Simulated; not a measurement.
# CH₄MgO: single points with varied inputs

Aim: run CH₄MgO under a spread of inputs, and see what each costs and gives.

Method: the settings change from run to run; program: unnamed code, Gaussian basis.

### Step 1. The relaxed structure

The structure was relaxed beforehand with PBE0-D4 in a triple-zeta def2 set.

7 atoms, charge 0, spin multiplicity 1.

Atoms are counted from 1 here; the program's logs count them from 0.

Bond lengths: C1–Mg2 2.073 Å, C1–H4 1.094 Å, C1–H5 1.094 Å, C1–H6 1.094 Å, Mg2–O3 1.764 Å, O3–H7 0.946 Å. Angles: Mg2–C1–H4 111.6°, Mg2–C1–H5 111.6°, Mg2–C1–H6 111.6°, H4–C1–H5 107.3°, H4–C1–H6 107.3°, H5–C1–H6 107.3°, C1–Mg2–O3 179.9°, Mg2–O3–H7 179.3°.

Coordinates:

```xyz
7
CH4MgO
C    -1.1089    0.6836   -0.3329
Mg    0.6013   -0.3771    0.1654
O     2.0571   -1.2795    0.5869
H    -1.9165    0.0183   -0.6529
H    -0.9230    1.3857   -1.1513
H    -1.4836    1.2649    0.5149
H     2.8348   -1.7639    0.8242
```

### Step 2. SVWN5/pcseg-2

Options: a grid of angular degree 23, relativity set to scalar, the search for lower states set to light.

in.yaml reads:

```yaml
crystal:
  periodic: [false, false, false]
  atoms:
    - {symbol: C, position_ang: [-1.108909, 0.683633, -0.332942]}
    - {symbol: Mg, position_ang: [0.601306, -0.377118, 0.165441]}
    - {symbol: O, position_ang: [2.057084, -1.279543, 0.586870]}
    - {symbol: H, position_ang: [-1.916457, 0.018295, -0.652860]}
    - {symbol: H, position_ang: [-0.923011, 1.385667, -1.151308]}
    - {symbol: H, position_ang: [-1.483645, 1.264927, 0.514904]}
    - {symbol: H, position_ang: [2.834833, -1.763860, 0.824195]}
basis:
  gaussian: {orbitals: pcseg-2, final_grid: {core_spheres: 8, valence_spheres: 7, degree: 23}}
hamiltonian: {xc: {name: SVWN5}, pseudopotentials: {relativity: scalar}}
scf: {lower_state_search: light}
```

Launch:

```console
$ dft run in.yaml --threads 4 --pin off --events-out ev --progress --plain --max-ram 10444MiB
```

What it wrote:

```text
Functional definition: SVWN5
  name "SVWN5"
  cite "Dirac, Proc. Camb. Phil. Soc. 26, 376 (1930) doi:10.1017/S0305004100016108"
  cite "Slater, Phys. Rev. 81, 385 (1951) doi:10.1103/PhysRev.81.385"
  cite "Vosko, Wilk & Nusair, Can. J. Phys. 58, 1200 (1980) doi:10.1139/p80-159"
  exchange = slater_x
  correlation = vwn5_c
739 factors; their error is unknown
mean field evaluation 1: about -8533.7978 eV, gradient 1.0e2 eV
mean field evaluation 2: about -8427.1505 eV, gradient 2.0e2 eV
mean field evaluation 4: about -8552.7420 eV, gradient 2.9e1 eV
mean field evaluation 8: about -8554.8614 eV, gradient 1.3e-1 eV
mean field evaluation 16: about -8554.8351 eV, gradient 2.8e-5 eV
mean field -8554.83511919 eV, -314.3843919546 hartree, gradient 2.8e-5 eV, S^2 0.000000; 0 other end points of the search recorded, 0 dependent functions left out
reference -8554.83516435 eV, -314.3843936144 hartree; 15, 15 occupied and 120, 120 virtual orbitals, 739 factors
Total energy: -8554.83516435 eV, -314.3843936144 hartree
Relativity: scalar
```

Run time: 0.3 s. Hardware: 4 threads of Arm Neoverse V2, shared host.

### Step 3. SPW92/def2-TZVPP

Changes to in.yaml since step 2:

```diff
@@ -11,4 +11,3 @@
 basis:
-  gaussian: {orbitals: pcseg-2, final_grid: {core_spheres: 8, valence_spheres: 7, degree: 23}}
-hamiltonian: {xc: {name: SVWN5}, pseudopotentials: {relativity: scalar}}
-scf: {lower_state_search: light}
+  gaussian: {orbitals: def2-TZVPP}
+hamiltonian: {xc: {name: SPW92}}
```

Launched as before.

What it wrote:

```text
Functional definition: SPW92
  name "SPW92"
  cite "Dirac, Proc. Camb. Phil. Soc. 26, 376 (1930) doi:10.1017/S0305004100016108"
  cite "Slater, Phys. Rev. 81, 385 (1951) doi:10.1103/PhysRev.81.385"
  cite "Perdew & Wang, Phys. Rev. B 45, 13244 (1992) doi:10.1103/PhysRevB.45.13244"
  exchange = slater_x
  correlation = pw_c
855 factors; their error is unknown
mean field evaluation 1: about -8524.7496 eV, gradient 1.0e2 eV
mean field evaluation 2: about -8420.5728 eV, gradient 2.0e2 eV
mean field evaluation 4: about -8542.9596 eV, gradient 2.8e1 eV
mean field evaluation 8: about -8544.9003 eV, gradient 1.2e-1 eV
mean field evaluation 16: about -8544.8876 eV, gradient 1.1e-4 eV
mean field -8544.88763250 eV, -314.0188285615 hartree, gradient 1.7e-5 eV, S^2 0.000000; 0 other end points of the search recorded, 0 dependent functions left out
reference -8544.88767521 eV, -314.0188301310 hartree; 15, 15 occupied and 135, 135 virtual orbitals, 855 factors
Total energy: -8544.88767521 eV, -314.0188301310 hartree
```

Wall time 0.4 s (4 threads of Arm Neoverse V2, shared host).

### Step 4. BCCD(T)/6-31G

Set apart from the defaults: finite nuclei, correlated electrons set to outside_noble_gas, the search for lower states set to full.

Changes to in.yaml since step 3:

```diff
@@ -11,3 +11,5 @@
 basis:
-  gaussian: {orbitals: def2-TZVPP}
-hamiltonian: {xc: {name: SPW92}}
+  gaussian: {orbitals: 6-31G, nuclear_model: gaussian}
+hamiltonian: {xc: {name: HF}}
+correlation: {method: bccd_t, electrons: outside_noble_gas}
+scf: {lower_state_search: full}
```

Same command.

What it wrote:

```text
Functional definition: HF
  name "HF"
  cite "Fock, Z. Phys. 61, 126 (1930) doi:10.1007/BF01340294"
  parent pbe
  exchange = exact_x
  correlation = 0
464 factors; integrals over basis functions are off by at most 2.7e-4 eV
mean field evaluation 1: about -8558.3886 eV, gradient 4.2e1 eV
mean field evaluation 2: about -8558.4015 eV, gradient 4.3e1 eV
mean field evaluation 4: about -8561.9753 eV, gradient 2.1e0 eV
mean field evaluation 8: about -8561.9952 eV, gradient 4.0e-4 eV
mean field evaluation 16: about -8561.9666 eV, gradient 1.3e-1 eV
mean field -8561.99519296 eV, -314.6475198125 hartree, gradient 1.2e-6 eV, S^2 0.000000; 0 other end points of the search recorded, 0 dependent functions left out
7 core orbitals not correlated: weight in the atoms' cores, before any rotation towards them, 1.000 or more for the frozen orbitals, at most 0.000 for the correlated occupied ones
reference -8561.99519296 eV, -314.6475198125 hartree; 8, 8 occupied and 24, 24 virtual orbitals, 464 factors
second order -6.42129748 eV of doubles, -0.00000000 eV of singles
cycle   1  -6.64950227 eV  change   -2.3e-1 eV  update   8.2e-2
cycle   2  -6.86032790 eV  change   -2.1e-1 eV  update   2.9e-2
cycle   3  -6.94820980 eV  change   -8.8e-2 eV  update   1.9e-2
cycle   4  -6.94839863 eV  change   -1.9e-4 eV  update   4.7e-3
cycle   5  -6.94427408 eV  change    4.1e-3 eV  update   1.7e-3
cycle   6  -6.94365845 eV  change    6.2e-4 eV  update   5.0e-4
cycle   7  -6.94341897 eV  change    2.4e-4 eV  update   1.7e-4
cycle   8  -6.94337042 eV  change    4.9e-5 eV  update   5.7e-5
cycle   9  -6.94337640 eV  change   -6.0e-6 eV  update   1.8e-5
perturbative correction -0.13528463 eV, -0.0049716184 hartree
Total energy: -8569.07385399 eV, -314.9076558074 hartree
```

Wall time 0.2 s (4 threads of Arm Neoverse V2, shared host).

### Step 5. wB97X-V/aug-pcseg-2

Changes to in.yaml since step 4:

```diff
@@ -11,5 +11,3 @@
 basis:
-  gaussian: {orbitals: 6-31G, nuclear_model: gaussian}
-hamiltonian: {xc: {name: HF}}
-correlation: {method: bccd_t, electrons: outside_noble_gas}
-scf: {lower_state_search: full}
+  gaussian: {orbitals: aug-pcseg-2}
+hamiltonian: {xc: {name: wB97X-V}}
```

The command is unchanged.

What it wrote:

```text
Functional definition: wB97X-V
  name "wB97X-V"
  cite "Mardirossian & Head-Gordon, Phys. Chem. Chem. Phys. 16, 9904 (2014) doi:10.1039/C3CP54374A"
  cite "Becke, J. Chem. Phys. 107, 8554 (1997) doi:10.1063/1.475007"
  cite "Vydrov & Van Voorhis, J. Chem. Phys. 133, 244103 (2010) doi:10.1063/1.3521275"
  parameter omega = 0.3/bohr
  parameter cx = 0.167
  parameter cx1 = 0.603
  parameter cx2 = 1.194
  parameter css0 = 0.556
  parameter css1 = -0.257
  parameter cos0 = 1.219
  parameter cos1 = -1.850
  parameter b = 6.0
  parameter c = 0.01
  exchange = spin_sum(e_x_unif_sr(omega)*poly(b97_u_x, 1 - cx, cx1, cx2)) + cx*exact_x_sr(omega) + exact_x_lr(omega)
  correlation = spin_sum(e_c_pw_same_spin*poly(b97_u_same, css0, css1))
      + integral(e_c_pw_opposite_spin*poly(b97_u_opposite, cos0, cos1)) + vv10(b, c)
913 factors; their error is unknown
462 factors; integrals over basis functions are off by at most 1.7e-5 eV
mean field evaluation 1: about -8585.7188 eV, gradient 6.8e1 eV
mean field evaluation 2: about -8583.2424 eV, gradient 7.8e1 eV
mean field evaluation 4: about -8594.1697 eV, gradient 2.5e0 eV
mean field evaluation 8: about -8594.1866 eV, gradient 5.5e-2 eV
mean field evaluation 16: about -8594.2130 eV, gradient 1.5e-5 eV
mean field -8594.21299523 eV, -315.8315022080 hartree, gradient 1.5e-5 eV, S^2 0.000000; 0 other end points of the search recorded, 0 dependent functions left out
reference -8594.21299213 eV, -315.8315020938 hartree; 15, 15 occupied and 197, 197 virtual orbitals, 913 factors
Total energy: -8594.21299213 eV, -315.8315020938 hartree
```

Run time: 5.5 s. Hardware: 4 threads of Arm Neoverse V2, shared host; peak memory 0.57 GiB.

### Step 6. r2SCANh/def2-TZVP

Set apart from the defaults: unrestricted orbitals.

Changes to in.yaml since step 5:

```diff
@@ -11,3 +11,5 @@
 basis:
-  gaussian: {orbitals: aug-pcseg-2}
-hamiltonian: {xc: {name: wB97X-V}}
+  gaussian: {orbitals: def2-TZVP}
+magnetization: {spin_polarized: true, initial_magnetization: 0}
+hamiltonian: {xc: {name: r2SCANh}}
+output: {forces: true}
```

Launched as before.

What it wrote:

```text
Functional definition: r2SCANh
  name "r2SCANh"
  cite "Bursch, Neugebauer, Ehlert & Grimme, J. Chem. Phys. 156, 134105 (2022) doi:10.1063/5.0086040"
  cite "Furness, Kaplan, Ning, Perdew & Sun, J. Phys. Chem. Lett. 11, 8208 (2020) doi:10.1021/acs.jpclett.0c02405"
  cite "Furness, Kaplan, Ning, Perdew & Sun, J. Phys. Chem. Lett. 11, 9248 (2020) doi:10.1021/acs.jpclett.0c03077"
  parent r2scan
  parameter a = 0.1
  parameter k0 = 0.174
  parameter k1 = 0.065
  parameter a1 = 4.9479
  exchange = (1 - a)*r2scan_x(k0 = k0, k1 = k1, a1 = a1) + a*exact_x
  correlation = r2scan_c
795 factors; their error is unknown
mean field evaluation 1: about -8579.1214 eV, gradient 6.0e1 eV
mean field evaluation 2: about -8536.4187 eV, gradient 1.1e2 eV
mean field evaluation 4: about -8592.8901 eV, gradient 9.8e0 eV
mean field evaluation 8: about -8593.3495 eV, gradient 1.9e-1 eV
mean field -8593.34959033 eV, -315.7997726632 hartree, gradient 1.4e-5 eV, S^2 0.000000; 0 other end points of the search recorded, 0 dependent functions left out
the calculation of the forces begins
reference -8593.34960623 eV, -315.7997732472 hartree; 15, 15 occupied and 103, 103 virtual orbitals, 795 factors
Total energy: -8593.34960623 eV, -315.7997732472 hartree
Atom 0 at    -1.108909     0.683633    -0.332942 Å, force     0.008091    -0.005246     0.002709 eV/Å
Atom 1 at     0.601306    -0.377118     0.165441 Å, force     0.025812    -0.015963     0.007218 eV/Å
Atom 2 at     2.057084    -1.279543     0.586870 Å, force    -0.002966     0.001505     0.000952 eV/Å
Atom 3 at    -1.916457     0.018295    -0.652860 Å, force     0.025488     0.058108     0.012711 eV/Å
Atom 4 at    -0.923011     1.385667    -1.151308 Å, force    -0.037598    -0.028243     0.044131 eV/Å
Atom 5 at    -1.483645     1.264927     0.514904 Å, force    -0.001774    -0.020974    -0.061431 eV/Å
Atom 6 at     2.834833    -1.763860     0.824195 Å, force    -0.017053     0.010814    -0.006289 eV/Å
Dipole moment:     0.039865    -0.025566     0.016262 e Å
```

Wall time 2.2 s (4 threads of Arm Neoverse V2, shared host).

Largest force 0.065 eV/Å, dipole 0.24 D, ⟨S²⟩ 0.000.

### Step 7. BCCD(T)/pcseg-2

Set apart from the defaults: charge +1, multiplicity 2, correlated electrons set to all.

Changes to in.yaml since step 6:

```diff
@@ -11,5 +11,6 @@
 basis:
-  gaussian: {orbitals: def2-TZVP}
-magnetization: {spin_polarized: true, initial_magnetization: 0}
-hamiltonian: {xc: {name: r2SCANh}}
-output: {forces: true}
+  gaussian: {orbitals: pcseg-2}
+total_charge: 1
+magnetization: {spin_polarized: true, initial_magnetization: 1}
+hamiltonian: {xc: {name: HF}}
+correlation: {method: bccd_t, electrons: all}
```

The command is unchanged.

What it wrote:

```text
Functional definition: HF
  name "HF"
  cite "Fock, Z. Phys. 61, 126 (1930) doi:10.1007/BF01340294"
  parent pbe
  exchange = exact_x
  correlation = 0
828 factors; integrals over basis functions are off by at most 8.9e-4 eV
mean field evaluation 1: about -8547.3641 eV, gradient 5.0e1 eV
mean field evaluation 2: about -8547.3863 eV, gradient 5.0e1 eV
mean field evaluation 4: about -8556.0745 eV, gradient 3.4e0 eV
mean field evaluation 8: about -8556.1591 eV, gradient 1.7e-1 eV
mean field evaluation 16: about -8556.1090 eV, gradient 9.2e-1 eV
mean field evaluation 32: about -8555.6133 eV, gradient 2.5e-5 eV
mean field evaluation 64: about -8555.6133 eV, gradient 8.9e-2 eV
mean field evaluation 96: about -8550.5846 eV, gradient 2.0e0 eV
mean field evaluation 128: about -8555.6133 eV, gradient 4.1e-4 eV
mean field evaluation 160: about -8554.3267 eV, gradient 1.6e1 eV
mean field evaluation 192: about -8552.5080 eV, gradient 7.7e-1 eV
mean field evaluation 224: about -8551.3176 eV, gradient 1.2e-3 eV
mean field evaluation 256: about -8552.4016 eV, gradient 1.2e1 eV
mean field evaluation 288: about -8551.5702 eV, gradient 9.7e0 eV
mean field evaluation 320: about -8550.7722 eV, gradient 1.4e-1 eV
mean field evaluation 352: about -8551.7136 eV, gradient 5.8e0 eV
mean field evaluation 384: about -8550.3891 eV, gradient 9.1e0 eV
mean field evaluation 416: about -8550.6522 eV, gradient 1.9e-1 eV
mean field evaluation 448: about -8548.4223 eV, gradient 8.3e-1 eV
mean field evaluation 480: about -8547.8576 eV, gradient 1.1e1 eV
mean field evaluation 512: about -8548.4285 eV, gradient 3.2e-2 eV
mean field -8556.15982443 eV, -314.4330739743 hartree, gradient 4.5e-6 eV, S^2 0.756281; 5 other end points of the search recorded, 0 dependent functions left out
determinant -8556.15982443 eV, -314.4330739743 hartree, with singles and doubles -8569.13187817 eV, -314.9097881564 hartree
determinant -8555.61334837 eV, -314.4129913497 hartree, with singles and doubles -8568.13769069 eV, -314.8732524407 hartree
determinant -8555.61329113 eV, -314.4129892460 hartree, with singles and doubles -8568.13765053 eV, -314.8732509647 hartree
reference -8556.15982443 eV, -314.4330739743 hartree; 15, 14 occupied and 120, 121 virtual orbitals, 828 factors
second order -12.27236708 eV of doubles, -0.00000000 eV of singles
cycle   1  -12.81567674 eV  change    -1.1e0 eV  update   2.6e-2
cycle   2  -12.84661467 eV  change   -3.1e-2 eV  update   6.4e-3
cycle   3  -12.84636111 eV  change    2.5e-4 eV  update   3.6e-3
cycle   4  -12.84503685 eV  change    1.3e-3 eV  update   1.1e-3
cycle   5  -12.84456919 eV  change    4.7e-4 eV  update   5.9e-4
cycle   6  -12.84453318 eV  change    3.6e-5 eV  update   1.7e-4
cycle   7  -12.84454456 eV  change   -1.1e-5 eV  update   7.7e-5
cycle   8  -12.84458042 eV  change   -3.6e-5 eV  update   4.8e-5
cycle   9  -12.84459313 eV  change   -1.3e-5 eV  update   3.6e-5
cycle  10  -12.84458628 eV  change    6.9e-6 eV  update   2.8e-5
perturbative correction -0.39890866 eV, -0.0146596230 hartree
Total energy: -8569.40331937 eV, -314.9197634368 hartree
```

It took 75 s on 4 threads of Arm Neoverse V2, shared host; peak memory 3 GiB.

⟨S²⟩ 0.756.

### Step 8. RPBE/pcseg-2

This run has multiplicity 3, atoms shaken by 0.08 Å, D4 dispersion.

in.yaml reads:

```yaml
crystal:
  periodic: [false, false, false]
  atoms:
    - {symbol: C, position_ang: [-1.143613, 0.790985, -0.418435]}
    - {symbol: Mg, position_ang: [0.645657, -0.439346, 0.180812]}
    - {symbol: O, position_ang: [1.991427, -1.294946, 0.620787]}
    - {symbol: H, position_ang: [-1.840712, -0.029805, -0.586152]}
    - {symbol: H, position_ang: [-0.835885, 1.388203, -1.188052]}
    - {symbol: H, position_ang: [-1.404592, 1.113793, 0.626641]}
    - {symbol: H, position_ang: [2.916163, -1.770633, 0.950373]}
basis:
  gaussian: {orbitals: pcseg-2}
magnetization: {spin_polarized: true, initial_magnetization: 2}
hamiltonian: {xc: {name: RPBE}, dispersion: d4}
output: {forces: true}
```

Same command.

What it wrote:

```text
Functional definition: RPBE
  name "RPBE"
  cite "Hammer, Hansen & Nørskov, Phys. Rev. B 59, 7413 (1999) doi:10.1103/PhysRevB.59.7413"
  cite "Perdew, Burke & Ernzerhof, Phys. Rev. Lett. 77, 3865 (1996) doi:10.1103/PhysRevLett.77.3865"
  parameter kappa = 0.804
  parameter beta = 0.06672455060314922
  exchange = rpbe_x(kappa = kappa, mu = beta*pi^2/3)
  correlation = pbe_c(beta = beta)
739 factors; their error is unknown
mean field evaluation 1: about -8576.9598 eV, gradient 6.0e1 eV
mean field evaluation 2: about -8428.8040 eV, gradient 1.3e2 eV
mean field evaluation 4: about -8589.4679 eV, gradient 1.7e1 eV
mean field evaluation 8: about -8591.0600 eV, gradient 2.8e0 eV
mean field evaluation 16: about -8591.0798 eV, gradient 7.2e-2 eV
mean field evaluation 32: about -8591.0798 eV, gradient 4.6e-6 eV
mean field evaluation 64: about -8590.2778 eV, gradient 5.7e0 eV
mean field evaluation 96: about -8591.0401 eV, gradient 1.5e-1 eV
mean field -8591.07983857 eV, -315.7163608243 hartree, gradient 4.6e-6 eV, S^2 2.004208; 8 other end points of the search recorded, 0 dependent functions left out
the calculation of the forces begins
reference -8591.07989639 eV, -315.7163629493 hartree; 16, 14 occupied and 119, 121 virtual orbitals, 739 factors
Total energy: -8591.36100524 eV, -315.7266935089 hartree
Atom 0 at    -1.143613     0.790985    -0.418435 Å, force    -3.094443    -0.913571     2.996209 eV/Å
Atom 1 at     0.645657    -0.439346     0.180812 Å, force    -2.512161     1.354200    -0.716001 eV/Å
Atom 2 at     1.991427    -1.294946     0.620787 Å, force     7.113173    -4.259571     2.411035 eV/Å
Atom 3 at    -1.840712    -0.029805    -0.586152 Å, force     0.196709    -0.529846    -0.752543 eV/Å
Atom 4 at    -0.835885     1.388203    -1.188052 Å, force     0.966070     1.841360    -2.009780 eV/Å
Atom 5 at    -1.404592     1.113793     0.626641 Å, force     0.881312     0.494373    -0.652295 eV/Å
Atom 6 at     2.916163    -1.770633     0.950373 Å, force    -3.550661     2.013056    -1.276624 eV/Å
Dipole moment:    -0.413025     0.379014    -0.158742 e Å
```

It took 4.7 s on 4 threads of Arm Neoverse V2, shared host.

Largest force 8.634 eV/Å, dipole 2.80 D, ⟨S²⟩ 2.004.

### Step 9. B2PLYP/def2-mTZVP

in.yaml reads:

```yaml
crystal:
  periodic: [false, false, false]
  atoms:
    - {symbol: C, position_ang: [-1.108909, 0.683633, -0.332942]}
    - {symbol: Mg, position_ang: [0.601306, -0.377118, 0.165441]}
    - {symbol: O, position_ang: [2.057084, -1.279543, 0.586870]}
    - {symbol: H, position_ang: [-1.916457, 0.018295, -0.652860]}
    - {symbol: H, position_ang: [-0.923011, 1.385667, -1.151308]}
    - {symbol: H, position_ang: [-1.483645, 1.264927, 0.514904]}
    - {symbol: H, position_ang: [2.834833, -1.763860, 0.824195]}
basis:
  gaussian: {orbitals: def2-mTZVP}
hamiltonian: {xc: {name: B2PLYP}}
```

Launched as before.

What it wrote:

```text
Functional definition: B2PLYP
  name "B2PLYP"
  cite "Grimme, J. Chem. Phys. 124, 034108 (2006) doi:10.1063/1.2148954"
  cite "Becke, Phys. Rev. A 38, 3098 (1988) doi:10.1103/PhysRevA.38.3098"
  cite "Lee, Yang & Parr, Phys. Rev. B 37, 785 (1988) doi:10.1103/PhysRevB.37.785"
  parameter a = 0.53
  parameter c = 0.27
  exchange = (1 - a)*b88_x + a*exact_x
  correlation = (1 - c)*lyp_c + c*(mp2_os + mp2_ss)
677 factors; integrals over basis functions are off by at most 1.1e-3 eV
mean field evaluation 1: about -8576.9295 eV, gradient 6.9e1 eV
mean field evaluation 2: about -8576.9295 eV, gradient 6.9e1 eV
mean field evaluation 4: about -8585.7047 eV, gradient 7.0e0 eV
mean field evaluation 8: about -8585.7949 eV, gradient 1.2e-1 eV
mean field evaluation 16: about -8585.7950 eV, gradient 4.8e-6 eV
mean field -8585.79497055 eV, -315.5221455069 hartree, gradient 4.8e-6 eV, S^2 0.000000; 0 other end points of the search recorded, 0 dependent functions left out
3 core orbitals not correlated: weight in the atoms' cores, before any rotation towards them, 1.000 or more for the frozen orbitals, at most 0.000 for the correlated occupied ones
reference -8585.79513357 eV, -315.5221514979 hartree; 12, 12 occupied and 54, 54 virtual orbitals, 677 factors
second order -14.67687589 eV of doubles, -0.00000000 eV of singles
Total energy: -8589.75789006 eV, -315.6677801129 hartree
```

Wall time 0.6 s (4 threads of Arm Neoverse V2, shared host).

### Step 10. The runs in one table

```
              level  charge  multiplicity  geometry  functions  energy (eV)   time
      SVWN5/pcseg-2       0             1   relaxed        135    -8554.835  0.3 s
   SPW92/def2-TZVPP       0             1   relaxed        150    -8544.888  0.4 s
      BCCD(T)/6-31G       0             1   relaxed         39    -8569.074  0.2 s
wB97X-V/aug-pcseg-2       0             1   relaxed        212    -8594.213  5.5 s
  r2SCANh/def2-TZVP       0             1   relaxed        118    -8593.350  2.2 s
    BCCD(T)/pcseg-2       1             2   relaxed        135    -8569.403   75 s
       RPBE/pcseg-2       0             3    shaken        135    -8591.361  4.7 s
  B2PLYP/def2-mTZVP       0             1   relaxed         69    -8589.758  0.6 s
```

### Step 11. What came out

| quantity | value |
| --- | --- |
| runs | 8 |
| quickest | BCCD(T)/6-31G, 0.2 s |
| slowest | BCCD(T)/pcseg-2, 75 s |
| spread of total energies, same state and geometry | 49.3 eV |

In words: Run time spans a factor of 373, from BCCD(T)/6-31G to BCCD(T)/pcseg-2. The jobs differ in tasks and options as well as level. Total energies at one charge and spin differ by 49 eV between levels, so only differences within one level mean anything. Some of these runs are scalar-relativistic and others not, which shifts the totals of all-electron atoms past neon by eV; core potentials, where a basis has them, take the core out of the total altogether. At the PBE0-D4/def2-TZVP geometry and in the same state, runs without warnings or point charges leave forces up to 0.06 eV/Å (r2SCANh/def2-TZVP).
